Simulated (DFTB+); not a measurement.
DFTB+ input (SCC-DFTB): The folder sk holds the Slater-Koster set scc that CP2K ships.

```
Geometry = xyzFormat {
10

C      0.02216329     1.27259407    -0.25454176
O      0.03476913     0.00145880     0.52664644
C      0.00976330    -1.27429895    -0.24666827
H      0.07084685     2.06943035     0.48062170
H      0.91860218     1.24270488    -0.86432977
H     -0.88570640     1.30663167    -0.85134996
H      0.05070786    -2.06701103     0.49340913
H     -0.89841275    -1.30318417    -0.84328195
H      0.90643236    -1.25691049    -0.85660244
H     -0.63218269     0.00689771     1.23562197
}
Hamiltonian = DFTB {
  SCC = Yes
  SCCTolerance = 1e-8
  MaxSCCIterations = 300
  Charge = 1
  SlaterKosterFiles = Type2FileNames {
    Prefix = "sk/"
    Separator = ""
    Suffix = ".spl"
    LowerCaseTypeName = Yes
  }
  MaxAngularMomentum {
    C = "p"
    H = "s"
    O = "p"
  }
  Filling = Fermi { Temperature [K] = 0 }
}
ParserOptions { ParserVersion = 14 }
```

Output:

```
|===============================================================================
|
|  DFTB+ development version
|
|  Copyright (C) 2006 - 2025  DFTB+ developers group
|
|===============================================================================
|
|  When publishing results obtained with DFTB+, please cite the following
|  reference:
|
|    Recent Developments in DFTB+, a Software Package for Efficient Atomistic
|    Quantum Mechanical Simulations, J. Phys. Chem. A 129, 5373−5390 (2025).
|    [https://doi.org/10.1021/acs.jpca.5c01146]
|
|  You should also cite additional publications crediting the parametrization
|  data you use. Please consult the documentation of the SK-files for the
|  references.
|
|===============================================================================

Reading input file 'dftb_in.hsd'
Parser version: 14

--------------------------------------------------------------------------------
Reading SK-files:
./sk/cc.spl
./sk/co.spl
./sk/ch.spl
./sk/oo.spl
./sk/oh.spl
./sk/hh.spl
Done.

Processed input in HSD format written to 'dftb_pin.hsd'

Starting initialization...
--------------------------------------------------------------------------------
WARNING!
-> Dipole printed for a charged system : origin dependent quantity
Mode:                        Static calculation
Self consistent charges:     Yes
SCC-tolerance:                 0.100000E-07
Max. scc iterations:                    300
Shell resolved Hubbard:      No
Spin polarisation:           No
Nr. of up electrons:            10.000000
Nr. of down electrons:          10.000000
Periodic boundaries:         No
Electronic solver:           Relatively robust
Mixer:                       Broyden mixer
Mixing parameter:                  0.200000
Nr. of chrg. vec. in memory:            300
Max. SCC-cycles:                        300
Electronic temperature:              0.100000E-07 H      0.272114E-06 eV
Initial charges:             Set automatically (system chrg:   0.100E+01)
Included shells:             C:  s, p
                             O:  s, p
                             H:  s
Extra options:
                             Mulliken analysis

--------------------------------------------------------------------------------

***  Geometry step: 0

 iSCC Total electronic   Diff electronic      SCC error
    1   -0.91882629E+01    0.00000000E+00    0.59754198E+00
    2   -0.91982369E+01   -0.91882629E+01    0.39633446E+00
    3   -0.92061344E+01   -0.99740729E-02    0.38833994E-01
    4   -0.92063389E+01   -0.78974408E-02    0.18293382E-01
    5   -0.92063495E+01   -0.20452376E-03    0.58539338E-02
    6   -0.92063503E+01   -0.10629062E-04    0.68493766E-03
    7   -0.92063503E+01   -0.77851590E-06    0.15120778E-03
    8   -0.92063503E+01   -0.13477859E-07    0.10295642E-04
    9   -0.92063503E+01   -0.21618334E-08    0.15218835E-05
>> Charges saved for restart in charges.bin
   10   -0.92063503E+01   -0.35953462E-11    0.29656269E-08

Total Energy:                       -9.0680830276 H         -246.7551 eV
Extrapolated to 0K:                 -9.0680830276 H         -246.7551 eV
Total Mermin free energy:           -9.0680830276 H         -246.7551 eV
Force related energy:               -9.0680830276 H         -246.7551 eV

 Fermi distribution function

Calculation with static geometry

********************************************************************************
 iSCC Total electronic   Diff electronic      SCC error
   10   -0.92063503E+01   -0.35953462E-11    0.29656269E-08
********************************************************************************

 Total charge:     1.00000000

 Atomic gross charges (e)
 Atom           Charge
    1      -0.01227082
    2      -0.07483420
    3      -0.01227082
    4       0.12455686
    5       0.12570290
    6       0.11217216
    7       0.12455685
    8       0.11217216
    9       0.12570290
   10       0.37451201

Nr. of electrons (up):     20.00000000
Atom populations (up)
 Atom       Population
    1       4.01227082
    2       6.07483420
    3       4.01227082
    4       0.87544314
    5       0.87429710
    6       0.88782784
    7       0.87544315
    8       0.88782784
    9       0.87429710
   10       0.62548799

l-shell populations (up)
 Atom Sh.   l       Population
    1   1   0       1.26251518
    1   2   1       2.74975564
    2   1   0       1.68724050
    2   2   1       4.38759370
    3   1   0       1.26251518
    3   2   1       2.74975564
    4   1   0       0.87544314
    5   1   0       0.87429710
    6   1   0       0.88782784
    7   1   0       0.87544315
    8   1   0       0.88782784
    9   1   0       0.87429710
   10   1   0       0.62548799

Orbital populations (up)
 Atom Sh.   l   m       Population  Label
    1   1   0   0       1.26251518  s
    1   2   1  -1       0.77057012  p_y
    1   2   1   0       0.94336910  p_z
    1   2   1   1       1.03581642  p_x
    2   1   0   0       1.68724050  s
    2   2   1  -1       1.24853845  p_y
    2   2   1   0       1.38429173  p_z
    2   2   1   1       1.75476351  p_x
    3   1   0   0       1.26251518  s
    3   2   1  -1       0.76862273  p_y
    3   2   1   0       0.94536795  p_z
    3   2   1   1       1.03576495  p_x
    4   1   0   0       0.87544314  s
    5   1   0   0       0.87429710  s
    6   1   0   0       0.88782784  s
    7   1   0   0       0.87544315  s
    8   1   0   0       0.88782784  s
    9   1   0   0       0.87429710  s
   10   1   0   0       0.62548799  s

Fermi level:                        -0.3083146854 H           -8.3897 eV
Band energy:                       -14.4464990838 H         -393.1092 eV
TS:                                  0.0000000000 H            0.0000 eV
Band free energy (E-TS):           -14.4464990838 H         -393.1092 eV
Extrapolated E(0K):                -14.4464990838 H         -393.1092 eV
Input / Output electrons (q):     20.0000000000     20.0000000000

Energy H0:                          -9.3310070296 H         -253.9096 eV
Energy SCC:                          0.1246567024 H            3.3921 eV
Total Electronic energy:            -9.2063503272 H         -250.5175 eV
Repulsive energy:                    0.1382672996 H            3.7624 eV
Total energy:                       -9.0680830276 H         -246.7551 eV
Extrapolated to 0:                  -9.0680830276 H         -246.7551 eV
Total Mermin free energy:           -9.0680830276 H         -246.7551 eV
Force related energy:               -9.0680830276 H         -246.7551 eV

Non-constrained calculation

SCC converged

Warning: dipole moment is not defined absolutely!
Dipole moment:   -0.36911939    0.00264070    0.27287621 au
Dipole moment:   -0.93820798    0.00671200    0.69358220 Debye
```

The dipole moment of an ion depends on the origin.
